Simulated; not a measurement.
## 1T (CdI2-type) TiS2, enthalpy of formation

Reference value: -1.41 eV/atom (measured, 298 K, no zero-point or thermal correction; as tabulated in Zhang et al. (2018), doi:10.1038/s41524-018-0065-z).

```csv
level (code),value (eV/atom)
LDA,-1.404
PBE,(withheld)
PBEsol,-1.356
PBE-D4,-1.389
rVV10,-1.351
```

Q: Some entries are withheld; supply them.

A: 
- PBE, value (eV/atom): -1.306

Differences against the reference: LDA +0.006 eV/atom, PBE +0.104 eV/atom, PBEsol +0.054 eV/atom, PBE-D4 +0.021 eV/atom, rVV10 +0.059 eV/atom.

Nearest, and too close to rank with a margin of 0.030 eV/atom (twice that across the reference) picked here for doubts on the reference and the settings, and for temperature and zero-point motion: LDA (+0.006 eV/atom), PBE-D4 (+0.021 eV/atom). PBE (+0.104 eV/atom) misses by most. Within 0.05 eV/atom: LDA, PBE-D4.

The reference has no zero-point or thermal correction, while the calculations are for a static lattice, so the differences are not the levels' errors alone.  LDA, PBE, PBEsol: the cell comes from a level without a dispersion term, which matters for the spacing of layers, chains or molecules. Each level is taken at its own relaxed cell. The program's density-functional and Hartree–Fock values are scalar-relativistic unless marked +SOC, with PAW data made under PBE.

Differences are worked out from the printed values.
